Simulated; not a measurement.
According to DFT-r²SCAN with PAW potentials, YN in the rock salt structure (Fm-3m) relaxes to a = 4.896 Å. Y has 6 nearest neighbours from 2.45 Å (octahedral); N has 6 nearest neighbours from 2.45 Å (octahedral). Its formation energy from the elements is -1.97 eV/atom, with no fitted shifts.

It is gapped at this level: 0.58 eV (indirect). The valence maximum lies at Γ and the conduction minimum at X (3 equivalent valleys). HSE06 on the same cell gives 1.10 eV. Gap from r²SCAN with spin–orbit coupling: 0.56 eV. The electron mass is 0.15, 0.15, 1.3 mₑ (principal values).

The bulk modulus is 169 GPa. Bader charges are Y +1.97, N -1.97 e.

Measured, for comparison: a (Å) 4.877 [temperature not stated; as given in G. Soto, M.G. Moreno-Armenta, A. Reyes-Serrato, Computational Materials Science (2007), arXiv:cond-mat/0703568] against 4.896; ΔH_f (eV/atom) -1.55 [room temperature; 298 K; as given in Rico Friedrich, Stefano Curtarolo, The Journal of Chemical Physics (2024), arXiv:2310.18187] against -1.97. The calculation is for a static lattice.

The cell was relaxed with r²SCAN under the symmetry of its start. No spin polarisation was allowed. The references are the lowest solids computed at this level, not always the standard phases (solids in place of the gases). Scalar-relativistic: spin–orbit coupling is off unless named, which matters more the heavier the elements.

Potentials: the later of the program's two PAW sets.
